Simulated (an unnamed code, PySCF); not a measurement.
Enthalpy of formation at 298 K of unsaturated hydrocarbons, in kcal/mol, species as SMILES. Terms: non-relativistic; open shells spin-unrestricted; 6-31G* and kin with 6d, 5d where marked; no dispersion term unless named; spin-orbit terms left out. Ab initio and DFT rows: single points at B3LYP-D3(BJ) geometries (unnamed code), with unscaled harmonic terms from B3LYP/6-31G* at its own minima, enthalpies of formation by atomisation with measured atoms.

Measured values: Active Thermochemical Tables 1.112 (ions: stationary electron), as tabulated in the package chemicals; G2/97 table in ASE (Curtiss et al.); they hold spin-orbit and core effects, anharmonicity and other conformers. 

The rows were drawn at random among computed neutral closed-shell members with both values; the withheld row is one of them. Species whose geometry shows other bonds than their SMILES are left out. No case is left out for the size of its miss. Left out are saddle points of the reference geometry, anions that the best level run finds unbound, excited spin states, species near biochemistry, cases with under five habitual levels, runs that failed or whose electronic state is in doubt, and table entries that another table contradicts. Sets whose x spans too little for a line are not fitted. A multiple bond counts once.

```tsv
species	bonds (x)	M06-2X/6-31G* (5d) (PySCF)	measured	second minus first (y)
C=C(C)C [2-methylprop-1-ene]	11	-3.8	-4.2	-0.4
C=C (C2H4) [ethene]	5	15.6	12.6	-3.0
C=CC=C	9	28.8	26.3	-2.5
C=CC [prop-1-ene]	8	6.2	4.9	-1.3
C1C(=C)C1	10	42.3	47.9	5.6
C#C (C2H2) [acetylene]	3	59.5	54.6	-4.9
C1=CC1	7	64.5	67.9	3.4
```

### Question
Fit the last column to a straight line in the number of bonds, and use it to estimate the measured value for C#CC [prop-1-yne], which has 6 bonds and 46.5 kcal/mol at M06-2X/6-31G* (5d) (PySCF).

### Answer
Means: x 7.571, y -0.443. Sums about the means: Sxx 47.714, Sxy 36.271. Slope b = Sxy/Sxx = 0.7602, intercept a = mean y - b·mean x = -6.20; the rows scatter about the line by 2.81 (root mean square). Correction a + b·6 = -1.64 kcal/mol. Prediction for C#CC [prop-1-yne]: 44.9 kcal/mol. The measured value is 44.4 kcal/mol, so the fit misses by +0.5 kcal/mol, against +2.1 kcal/mol without it. The fit is meant for species like these alone.
